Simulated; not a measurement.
With r²SCAN+D4 (plane waves, PAW), ZrSe₂ in the CdI2 type structure (P-3m1) relaxes to a = 3.797 Å, c = 6.262 Å. Zr has 6 nearest neighbours from 2.69 Å (octahedral); Se has 3 nearest neighbours from 2.69 Å (trigonal pyramidal). Against the elements it lies at -1.58 eV/atom, with no fitted shifts.

The Kohn–Sham gap is 0.70 eV (indirect). The valence maximum lies on the K–Γ line, 88 % of the way from K and the conduction minimum at L (3 equivalent valleys). The screened hybrid HSE06 puts the gap at 1.05 eV. Gap from r²SCAN+D4 with spin–orbit coupling: 0.56 eV. The electron mass is 0.25, 0.75, 2.6 mₑ (principal values).

An equation-of-state fit gives a bulk modulus of 22.8 GPa. The relaxed-ion elastic constants in GPa are C11 = 116, C12 = 23.4, C13 = 6.7, C14 = -2.4, C33 = 29.8, C44 = 8.8. The elastic constants imply a Debye temperature near 223 K. Perturbation theory gives ε∞ = 12.4 (xx = yy), 6.07 (zz). Letting the ions move raises it to ε0 = 56.7 (xx = yy), 6.66 (zz). Born charges are Zr +5.37, Se -2.68 e. The phonon dispersion is stable (no imaginary branch). Without the LO–TO term the highest mode at Γ lies at 251 cm⁻¹. Bader charges are Zr +2.04, Se -1.02 e.

Measured, for comparison: gap (eV) 1.18 [fundamental, indirect; temperature not stated; sources disagree; as given in Miłosz Rybak, Tomasz Woźniak, Magdalena Birowska et al., Nanomaterials (2022), arXiv:2210.12074] against 0.70 (0.56 with spin–orbit coupling); HSE06 1.05; a (Å) 3.770 [temperature not stated; as given in Torbjörn Björkman, The Journal of Chemical Physics (2014), arXiv:1406.2436] against 3.797; c (Å) 6.122 [temperature not stated; as given in Torbjörn Björkman, The Journal of Chemical Physics (2014), arXiv:1406.2436] against 6.262. The calculation is for a static lattice.

Symmetry was held in the r²SCAN+D4 relaxation. The run is not spin-polarised. The references are the lowest solids computed at this level, not always the standard phases. Spin–orbit coupling is left out wherever it is not named.

Potentials: the later of the program's two PAW sets.
